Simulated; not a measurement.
With the unnamed program at the PBEsol level (PAW), TiOs in the CsCl type structure (Pm-3m) relaxes to a = 3.062 Å. Against the elements it lies at -0.70 eV/atom, with no fitted shifts.

Electronic character: metallic (no gap). Gap from PBEsol with spin–orbit coupling: none (metallic).

An equation-of-state fit gives a bulk modulus of 266 GPa. The relaxed-ion elastic constants in GPa are C11 = 494, C12 = 153, C44 = 127. The elastic constants imply a Debye temperature near 439 K. The highest mode at Γ lies at 235 cm⁻¹.

Measured, for comparison: ΔH_f (eV/atom) -0.71 [room temperature; 298 K; as given in Amanda Wang, Ryan Kingsbury, Matthew McDermott et al., Scientific Reports (2021), doi:10.1038/s41598-021-94550-5] against -0.70. The calculation is for a static lattice.

The workflow started from a Materials Project entry (that database holds measured and hypothetical structures alike); the Crystallography Open Database files this formula in space group No. 221, but the cells were not matched. Whether it is the stable phase at ambient conditions was not checked. The cell was relaxed with PBEsol under the symmetry of its start; of distortions, only those at the zone centre were tested. No spin polarisation was allowed. As this level gives no gap, shear constants depend on the k-mesh and smearing (Fermi–Dirac, 0.1 eV here). As this level gives no gap, phonon frequencies hold no LO–TO term and depend on the k-mesh and smearing (Fermi–Dirac, 0.1 eV here). The references are the lowest solids computed at this level, not always the standard phases. Spin–orbit coupling is left out wherever it is not named.

Potentials: the later of the program's two PAW sets.
